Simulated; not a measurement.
# AlH+ (doublet): trial inputs and their diagnosis

2 inputs are run for AlH+ (doublet) as typed; the log has to tell whether the result can be used and what must change.

Computed with an electronic-structure code, Gaussian basis. Level: the settings change from run to run.

7 further runs of the same task are left out: 3 that didn't finish, 4 set aside as unsound or not needed.

## 1. What is computed

The geometry is a PBE0/def2-TZVP stationary point (not a proven minimum).

2 atoms, charge 1, spin multiplicity 2.

Atoms are counted from 1 here; the program's logs count them from 0.

Bond lengths: Al1–H2 1.619 Å.

## 2. Try 1

Input file in.yaml:

```yaml
crystal:
  periodic: [false, false, false]
  atoms:
    - {symbol: Al, position_ang: [0.000000, 0.000000, 0.000000]}
    - {symbol: H, position_ang: [0.000000, 0.000000, 1.619000]}
basis:
  gaussian: {orbitals: "6-31G*"}
total_charge: 1
magnetization: {spin_polarized: false, initial_magnetization: 1}
correlation: {method: mp2, frozen_orbitals: {Al: 20}}
accuracy: high
output: {forces: true}
```

Command:

```
$ dft run in.yaml --threads 1 --pin off --events-out ev --progress --plain --max-ram 2393MiB
```

The program printed:

```text
Functional definition: HF
  name "HF"
  cite "Fock, Z. Phys. 61, 126 (1930) doi:10.1007/BF01340294"
  parent pbe
  exchange = exact_x
  correlation = 0
Error: "frozen_orbitals" has no count for H
```

It took 0.03 s on 1 thread of Arm Neoverse V1, shared host.

Diagnosis: The run was refused. The frozen-orbital counts are incomplete or too large. Fix: leave frozen_orbitals out, or give each element a count that its core has.

## 3. Try 2

Input file in.yaml:

```yaml
crystal:
  periodic: [false, false, false]
  atoms:
    - {symbol: Al, position_ang: [0.000000, 0.000000, 0.000000]}
    - {symbol: H, position_ang: [0.000000, 0.000000, 1.619000]}
basis:
  gaussian: {orbitals: def2-SVPD}
total_charge: 1
magnetization: {spin_polarized: false, initial_magnetization: 2}
correlation: {method: ccsd_t, electrons: all}
```

The command is unchanged.

The program printed:

```text
Error: a molecule whose nuclei and cores have a total charge of 14 cannot have a net charge of 1 together with 2 unpaired electrons
```

It took 0.03 s on 1 thread of Arm Neoverse V1, shared host.

**Diagnosis.** The run was refused. The number of unpaired electrons doesn't fit the electron count. Fix: make charge and initial_magnetization agree.

## 4. Summary

```tsv
try	level	ended	cause	time
1	MP2 on ROHF/6-31G*	refused	the frozen-orbital counts are incomplete or too large	0.03 s
2	CCSD(T) on ROHF/def2-SVPD	refused	the number of unpaired electrons doesn't fit the electron count	0.03 s
```

2 refused.
